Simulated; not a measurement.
PtSe₂, first-principles data

PtSe$_{2}$:
```
CELL_PARAMETERS angstrom
      3.75163     0.00000     0.00000
     -1.87581     3.24901     0.00000
      0.00000     0.00000     6.48308
ATOMIC_POSITIONS crystal
  Pt 0.00000 0.00000 0.00000
  Se 0.33333 0.66667 0.20155
  Se 0.66667 0.33333 0.79845
```

Space group P-3m1 (No. 164), CdI2 type; conventional cell a = b = 3.7516 Å, c = 6.4831 Å, α = β = 90.00°, γ = 120.00°.

Method: PBE in a plane-wave PAW code. The cell and atoms are relaxed at this level. Other levels are named where they apply.

### Cell and energy

```yaml
volume_per_atom: 26.34 Å³
density: 7.42 g/cm³
Formation energy from the elements (no fitted shifts): -0.40 eV/atom
```

### Electronic structure

```yaml
band_gap: 0.81 eV (indirect)
valence_band_maximum: on the K–Γ line, 68 % of the way from K
conduction_band_minimum: off the standard path, at k = (0.000, 0.253, 0.315) in fractions of the reciprocal vectors
smallest_direct_gap_on_the_standard_path: 1.01 eV
electron_effective_mass: 0.19, 0.37, 0.47 mₑ (principal values)
hole_effective_mass: 0.55, 0.89, 4.3 mₑ (principal values)
```

### Mechanics

```yaml
Bulk modulus (Birch–Murnaghan fit): 1.5 GPa
Pressure derivative B′: 10.3
```

Measured values beside these (the calculation is for a static lattice, so differences also hold thermal and zero-point effects unless the basis says static lattice):

| quantity | measured | PBE | basis and source |
|---|---|---|---|
| gap (eV) | 0.00 | 0.81 (no spin–orbit coupling) | semimetal, ARPES; temperature not stated; as given in Two-dimensional noble-metal chalcogenides and phosphochalcogenides, Angew. Chem. Int. Ed. (2020), anie201914886, PMC7463173 |
| a (Å) | 3.727 | 3.752 | temperature not stated; as given in Torbjörn Björkman, The Journal of Chemical Physics (2014), arXiv:1406.2436 |
| c (Å) | 5.074 | 6.483 (so far off that another phase or state, or a fault of the measured value, is possible) | temperature not stated; as given in Torbjörn Björkman, The Journal of Chemical Physics (2014), arXiv:1406.2436 |

The cell was relaxed with PBE under the symmetry of its start. The run is not spin-polarised. The volume lies over 15 % above that of the usual cell of this phase: another minimum, or an error of the functional. A crystal of weakly bound layers computed without a dispersion correction: the cell and the soft elastic constants depend strongly on that. The references are the lowest solids computed at this level, not always the standard phases. Spin–orbit coupling is left out wherever it is not named.

Potentials: the later of the program's two PAW sets.
